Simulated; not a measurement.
Chalcopyrite AgAlSe₂ was calculated with HSE06+SOC (PAW).

Run with plane-wave cutoff 460 eV, 6×6×6 k mesh, Fermi–Dirac smearing 0.01 eV, PAW data made under PBE.

Cell (measured lattice):

Space group I-42d (No. 122); a = b = 5.950 Å, c = 10.750 Å, α = β = γ = 90.00°

```csv
atom,site,symmetry,x,y,z
Al,4b,-4..,0.0000,0.0000,0.5000
Ag,4a,-4..,0.0000,0.0000,0.0000
Se,8d,.2.,0.2799,0.2500,0.1250
```
(The calculation used a cell of 8 atoms; values per cell refer to that cell.)

Predict the band gap and smallest direct gap on the k points sampled.


- band gap = 2.24 eV
- smallest direct gap on the k points sampled = 2.25 eV

Measured, for comparison: band gap 2.55 eV (temperature not stated, no zero-point or thermal correction, direct or pseudo-direct at Γ; as tabulated in Ghosh et al. (2024), arXiv:2401.16805). Computed (rounded) less measured: band gap -0.31 eV.

Note: cell and atoms aren't relaxed at this level (largest force component 0.38 eV/Å, pressure 2.2 GPa).

Static lattice: no zero-point or thermal effects.
